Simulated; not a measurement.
**Al2H2 (singlet): the correlation ladder, 6-31G**

Aim: climb from Hartree-Fock through coupled cluster and multireference methods for Al2H2 (singlet) at one geometry and basis, and see what each rung misses.

Program: an electronic-structure code, Gaussian basis. Level of theory: 6-31G, core rule «outside noble gas», up to 10 orbitals frozen. These are calculated values, not measurements.

The runs, in order: UHF; CCSD(T) on RHF; CCSD(T) on UHF; BCCD(T) on RHF; CISD; CCSDT(Q) on RHF; CCSDT(Q) on UHF; CISDTQ; CCSDTQ on RHF; CASSCF and MRCISD+Q, 8 electrons in 10 orbitals; CASSCF and NEVPT2, 8 electrons in 10 orbitals; Full CI.

14 further runs of the same task are left out: 3 for a known fault of the program, 3 that didn't finish, 8 set aside as unsound or not needed.

### Step 1. The geometry

The geometry is a PBE0/def2-TZVP stationary point (not a proven minimum) of the parent state, kept for this charge and spin.

4 atoms, charge 0, spin multiplicity 1.

Atoms are counted from 1 here; the program's logs count them from 0.

Bond lengths: Al1–Al2 2.545 Å, Al1–H3 1.589 Å, Al1–H4 1.589 Å. Angles: Al2–Al1–H3 116.8°, Al2–Al1–H4 116.8°, H3–Al1–H4 126.5°.

In the tables R marks a restricted determinant and U an unrestricted one; 'valence' is the active space of 8 electrons in 10 orbitals; energies count from the table's Hartree-Fock row.

### Step 2. UHF

File in.yaml:

```yaml
crystal:
  periodic: [false, false, false]
  atoms:
    - {symbol: Al, position_ang: [0.000000, 0.000000, -1.200958]}
    - {symbol: Al, position_ang: [0.000000, 0.000000, 1.344142]}
    - {symbol: H, position_ang: [0.000000, 1.418400, -1.916458]}
    - {symbol: H, position_ang: [0.000000, -1.418400, -1.916458]}
basis:
  gaussian: {orbitals: 6-31G}
magnetization: {spin_polarized: true, initial_magnetization: 0}
hamiltonian: {xc: hf}
output: {orbitals: {seedname: orbitals}}
```

Run with:

```
$ dft run in.yaml --threads 1 --pin off --events-out ev --progress --plain --max-ram 2393MiB
```

What it wrote:

```text
Functional definition: HF
  name "HF"
  cite "Fock, Z. Phys. 61, 126 (1930) doi:10.1007/BF01340294"
  parent pbe
  exchange = exact_x
  correlation = 0
340 factors; integrals over basis functions are off by at most 1.5e-4 eV
mean field evaluation 1: about -13193.4359 eV, gradient 5.1e0 eV
mean field evaluation 2: about -13193.4374 eV, gradient 5.1e0 eV
mean field evaluation 4: about -13193.9495 eV, gradient 3.0e-1 eV
mean field evaluation 8: about -13193.9512 eV, gradient 2.1e-3 eV
mean field evaluation 16: about -13194.1705 eV, gradient 8.6e-2 eV
mean field evaluation 32: about -13193.4359 eV, gradient 5.1e0 eV
mean field evaluation 64: about -13193.8384 eV, gradient 1.2e0 eV
mean field evaluation 96: about -13193.9430 eV, gradient 3.1e-1 eV
mean field evaluation 128: about -13193.7521 eV, gradient 1.4e-4 eV
mean field -13194.17097419 eV, -484.8768399710 hartree, gradient 1.1e-5 eV, S^2 0.704047; 7 other end points of the search recorded, 0 dependent functions left out
reference -13194.17097419 eV, -484.8768399710 hartree; 14, 14 occupied and 16, 16 virtual orbitals, 340 factors
Total energy: -13194.17097419 eV, -484.8768399710 hartree
```

Wall time 0.42 s (1 thread of Arm Neoverse V2, shared host).

From the report: ⟨S²⟩ of the determinant 0.704 (pure singlet: 0.00). The determinant is far from a pure spin state, so its energy mixes those of several spin states (harmless only where they are near-degenerate, as at dissociation).

The unrestricted solution breaks the spin symmetry, so the restricted determinant is unstable here.

### Step 3. CCSD(T) on RHF

Edit in.yaml of step 2 so:

```diff
@@ -9,4 +9,3 @@
   gaussian: {orbitals: 6-31G}
-magnetization: {spin_polarized: true, initial_magnetization: 0}
-hamiltonian: {xc: hf}
-output: {orbitals: {seedname: orbitals}}
+magnetization: {spin_polarized: false}
+correlation: {method: ccsd_t, electrons: outside_noble_gas}
```

The command is unchanged.

What it wrote, cut to the lines that bear on the results:

```text
Functional definition: HF
  name "HF"
  cite "Fock, Z. Phys. 61, 126 (1930) doi:10.1007/BF01340294"
  parent pbe
[...]
340 factors; integrals over basis functions are off by at most 1.5e-4 eV
[...]
mean field -13193.95121508 eV, -484.8687639728 hartree, gradient 1.9e-6 eV, S^2 0.000000; 1 other end points of the search recorded, 0 dependent functions left out; unrestricted orbitals would lower it
determinant -13193.95121508 eV, -484.8687639728 hartree, with singles and doubles -13196.36422284 eV, -484.9574403724 hartree
determinant -13191.63388734 eV, -484.7836037490 hartree, with singles and doubles -13194.46502987 eV, -484.8876463182 hartree
10 core orbitals not correlated: weight in the atoms' cores, before any rotation towards them, 1.000 or more for the frozen orbitals, at most 0.000 for the correlated occupied ones
reference -13193.95121508 eV, -484.8687639728 hartree; 4, 4 occupied and 16, 16 virtual orbitals, 340 factors
second order -1.62965711 eV of doubles, -0.00000000 eV of singles
cycle   1  -2.41270648 eV  change    3.0e-4 eV  update   1.6e-3
[...]
cycle   7  -2.41304043 eV  change   -8.8e-6 eV  update   8.1e-6
perturbative correction -0.03575294 eV, -0.0013138963 hartree
Total energy: -13196.40000845 eV, -484.9587554692 hartree
```

Run time: 0.27 s. Hardware: 1 thread of Arm Neoverse V2, shared host.

From the report: correlation -2.4488 eV; T1 0.015; largest double amplitude 0.09.

### Step 4. CCSD(T) on UHF

Edit in.yaml of step 3 so:

```diff
@@ -9,3 +9,3 @@
   gaussian: {orbitals: 6-31G}
-magnetization: {spin_polarized: false}
+magnetization: {spin_polarized: true, initial_magnetization: 0}
 correlation: {method: ccsd_t, electrons: outside_noble_gas}
```

Same command.

What it wrote, cut to the lines that bear on the results:

```text
Functional definition: HF
  name "HF"
  cite "Fock, Z. Phys. 61, 126 (1930) doi:10.1007/BF01340294"
  parent pbe
[...]
340 factors; integrals over basis functions are off by at most 1.5e-4 eV
[...]
mean field -13194.17097419 eV, -484.8768399710 hartree, gradient 2.8e-6 eV, S^2 0.704048; 20 other end points of the search recorded, 0 dependent functions left out
determinant -13194.17097419 eV, -484.8768399710 hartree, with singles and doubles -13196.33753277 eV, -484.9564595306 hartree
determinant -13193.75214820 eV, -484.8614484000 hartree, with singles and doubles -13196.02395596 eV, -484.9449357953 hartree
determinant -13193.10349700 eV, -484.8376109079 hartree, with singles and doubles -13195.27429153 eV, -484.9173861354 hartree
determinant -13191.89834457 eV, -484.7933223732 hartree, with singles and doubles -13194.24844517 eV, -484.8796869772 hartree
[...]
determinant -13194.17097419 eV, -484.8768399710 hartree, with singles and doubles -13196.36092737 eV, -484.9573192660 hartree
determinant -13193.75214820 eV, -484.8614484000 hartree, with singles and doubles -13196.06101732 eV, -484.9462977752 hartree
determinant -13193.95121508 eV, -484.8687639728 hartree, with singles and doubles -13196.36416468 eV, -484.9574382350 hartree
determinant -13193.95121508 eV, -484.8687639728 hartree, with singles and doubles -13196.36425490 eV, -484.9574415506 hartree
10 core orbitals not correlated: weight in the atoms' cores, before any rotation towards them, 1.000 or more for the frozen orbitals, at most 0.000 for the correlated occupied ones
reference -13194.17097419 eV, -484.8768399710 hartree; 4, 4 occupied and 16, 16 virtual orbitals, 340 factors
second order -1.43636901 eV of doubles, -0.00000000 eV of singles
cycle   1  -2.18995183 eV  change    1.3e-6 eV  update   2.6e-6
perturbative correction -0.03526687 eV, -0.0012960336 hartree
Total energy: -13196.39619289 eV, -484.9586152502 hartree
```

Run time: 1.9 s. Hardware: 1 thread of Arm Neoverse V2, shared host.

From the report: ⟨S²⟩ of the determinant 0.704 (pure singlet: 0.00); correlation -2.2252 eV; T1 0.096; largest double amplitude 0.08. The determinant is far from a pure spin state, so its energy mixes those of several spin states (harmless only where they are near-degenerate, as at dissociation).

### Step 5. BCCD(T) on RHF

Edit in.yaml of step 4 so:

```diff
@@ -9,3 +9,3 @@
   gaussian: {orbitals: 6-31G}
-magnetization: {spin_polarized: true, initial_magnetization: 0}
-correlation: {method: ccsd_t, electrons: outside_noble_gas}
+magnetization: {spin_polarized: false}
+correlation: {method: bccd_t, electrons: outside_noble_gas}
```

Same command.

What it wrote, cut to the lines that bear on the results:

```text
Functional definition: HF
  name "HF"
  cite "Fock, Z. Phys. 61, 126 (1930) doi:10.1007/BF01340294"
  parent pbe
[...]
340 factors; integrals over basis functions are off by at most 1.5e-4 eV
[...]
mean field -13193.95121508 eV, -484.8687639728 hartree, gradient 1.9e-6 eV, S^2 0.000000; 1 other end points of the search recorded, 0 dependent functions left out; unrestricted orbitals would lower it
determinant -13193.95121508 eV, -484.8687639728 hartree, with singles and doubles -13196.36422284 eV, -484.9574403724 hartree
determinant -13191.63388734 eV, -484.7836037490 hartree, with singles and doubles -13194.46502987 eV, -484.8876463182 hartree
10 core orbitals not correlated: weight in the atoms' cores, before any rotation towards them, 1.000 or more for the frozen orbitals, at most 0.000 for the correlated occupied ones
reference -13193.95121508 eV, -484.8687639728 hartree; 4, 4 occupied and 16, 16 virtual orbitals, 340 factors
second order -1.62965711 eV of doubles, -0.00000000 eV of singles
cycle   1  -2.41316552 eV  change   -1.6e-4 eV  update   3.4e-3
[...]
cycle   8  -2.41265869 eV  change   -2.7e-6 eV  update   6.8e-6
perturbative correction -0.03647994 eV, -0.0013406133 hartree
Total energy: -13196.40035371 eV, -484.9587681576 hartree
```

It took 0.3 s on 1 thread of Arm Neoverse V2, shared host.

From the report: correlation -2.4491 eV; largest double amplitude 0.10.

### Step 6. CISD

Edit in.yaml of step 5 so:

```diff
@@ -9,3 +9,2 @@
   gaussian: {orbitals: 6-31G}
-magnetization: {spin_polarized: false}
-correlation: {method: bccd_t, electrons: outside_noble_gas}
+correlation: {active_space: {ras: {orbitals: [4, 0, 16], electrons: 8, max_holes: 2, max_particles: 2}, fixed_orbitals: true}}
```

The command is unchanged.

What it wrote:

```text
Functional definition: HF
  name "HF"
  cite "Fock, Z. Phys. 61, 126 (1930) doi:10.1007/BF01340294"
  parent pbe
  exchange = exact_x
  correlation = 0
340 factors; integrals over basis functions are off by at most 1.5e-4 eV
mean field evaluation 1: about -13193.4359 eV, gradient 7.3e0 eV
mean field evaluation 2: about -13193.4374 eV, gradient 7.3e0 eV
mean field evaluation 4: about -13193.9496 eV, gradient 4.2e-1 eV
mean field evaluation 8: about -13193.9512 eV, gradient 2.3e-4 eV
mean field -13193.95121508 eV, -484.8687639728 hartree, gradient 1.9e-6 eV, S^2 0.000000; 0 other end points of the search recorded, 0 dependent functions left out
reference -13193.95121508 eV, -484.8687639728 hartree; 14, 14 occupied and 16, 16 virtual orbitals, 340 factors
state -13196.20794584 eV, -484.9516972985 hartree
Total energy: -13196.20794584 eV, -484.9516972985 hartree
```

Wall time 0.39 s (1 thread of Arm Neoverse V2, shared host).

From the report: 1,805 determinants.

### Step 7. CCSDT(Q) on RHF

Edit in.yaml of step 6 so:

```diff
@@ -9,2 +9,3 @@
   gaussian: {orbitals: 6-31G}
-correlation: {active_space: {ras: {orbitals: [4, 0, 16], electrons: 8, max_holes: 2, max_particles: 2}, fixed_orbitals: true}}
+magnetization: {spin_polarized: false}
+correlation: {method: ccsdt_q, electrons: outside_noble_gas}
```

The command is unchanged.

What it wrote, cut to the lines that bear on the results:

```text
Functional definition: HF
  name "HF"
  cite "Fock, Z. Phys. 61, 126 (1930) doi:10.1007/BF01340294"
  parent pbe
[...]
611 factors; integrals over basis functions are off by at most 1.4e-7 eV
[...]
mean field -13193.95127335 eV, -484.8687661143 hartree, gradient 3.7e-6 eV, S^2 0.000000; 1 other end points of the search recorded, 0 dependent functions left out; unrestricted orbitals would lower it
determinant -13193.95127335 eV, -484.8687661143 hartree, with singles and doubles -13196.36429689 eV, -484.9574430938 hartree
determinant -13191.63398849 eV, -484.7836074665 hartree, with singles and doubles -13194.46513782 eV, -484.8876502853 hartree
10 core orbitals not correlated: weight in the atoms' cores, before any rotation towards them, 1.000 or more for the frozen orbitals, at most 0.000 for the correlated occupied ones
reference -13193.95127335 eV, -484.8687661143 hartree; 4, 4 occupied and 16, 16 virtual orbitals, 611 factors
second order -1.62969752 eV of doubles, -0.00000000 eV of singles
cycle   1  -2.10632235 eV  change   -4.8e-1 eV  update   8.1e-2
[...]
cycle  17  -2.46340233 eV  change   -6.3e-7 eV  update   6.4e-7
perturbative correction -0.00316353 eV, -0.0001162576 hartree
Total energy: -13196.41783922 eV, -484.9594107379 hartree
```

Run time: 0.72 s. Hardware: 1 thread of Arm Neoverse V2, shared host.

From the report: correlation -2.4666 eV; T1 0.016; largest double amplitude 0.11.

### Step 8. CCSDT(Q) on UHF

Edit in.yaml of step 7 so:

```diff
@@ -9,3 +9,3 @@
   gaussian: {orbitals: 6-31G}
-magnetization: {spin_polarized: false}
+magnetization: {spin_polarized: true, initial_magnetization: 0}
 correlation: {method: ccsdt_q, electrons: outside_noble_gas}
```

The command is unchanged.

What it wrote, cut to the lines that bear on the results:

```text
Functional definition: HF
  name "HF"
  cite "Fock, Z. Phys. 61, 126 (1930) doi:10.1007/BF01340294"
  parent pbe
[...]
611 factors; integrals over basis functions are off by at most 1.4e-7 eV
[...]
mean field -13194.17106025 eV, -484.8768431337 hartree, gradient 2.9e-6 eV, S^2 0.704079; 20 other end points of the search recorded, 0 dependent functions left out
determinant -13194.17106025 eV, -484.8768431337 hartree, with singles and doubles -13196.33761883 eV, -484.9564626930 hartree
determinant -13193.75224661 eV, -484.8614520163 hartree, with singles and doubles -13196.02406321 eV, -484.9449397366 hartree
determinant -13193.10357801 eV, -484.8376138849 hartree, with singles and doubles -13195.27437867 eV, -484.9173893380 hartree
determinant -13191.89846541 eV, -484.7933268140 hartree, with singles and doubles -13194.24855579 eV, -484.8796910425 hartree
[...]
determinant -13193.75224661 eV, -484.8614520163 hartree, with singles and doubles -13196.06112789 eV, -484.9463018384 hartree
determinant -13193.95127335 eV, -484.8687661143 hartree, with singles and doubles -13196.36423908 eV, -484.9574409692 hartree
determinant -13193.95127335 eV, -484.8687661143 hartree, with singles and doubles -13196.36432987 eV, -484.9574443059 hartree
10 core orbitals not correlated: weight in the atoms' cores, before any rotation towards them, 1.000 or more for the frozen orbitals, at most 0.000 for the correlated occupied ones
reference -13194.17106025 eV, -484.8768431337 hartree; 4, 4 occupied and 16, 16 virtual orbitals, 611 factors
second order -1.43638723 eV of doubles, -0.00000000 eV of singles
cycle   1  -1.85861992 eV  change   -4.2e-1 eV  update   7.5e-2
[...]
cycle  34  -2.24246906 eV  change    7.4e-7 eV  update   3.4e-7
perturbative correction -0.00298484 eV, -0.0001096909 hartree
Total energy: -13196.41651414 eV, -484.9593620424 hartree
```

It took 4.8 s on 1 thread of Arm Neoverse V2, shared host.

From the report: ⟨S²⟩ of the determinant 0.704 (pure singlet: 0.00); correlation -2.2455 eV; T1 0.123; largest double amplitude 0.12. The determinant is far from a pure spin state, so its energy mixes those of several spin states (harmless only where they are near-degenerate, as at dissociation).

[end of part 1 of 2]
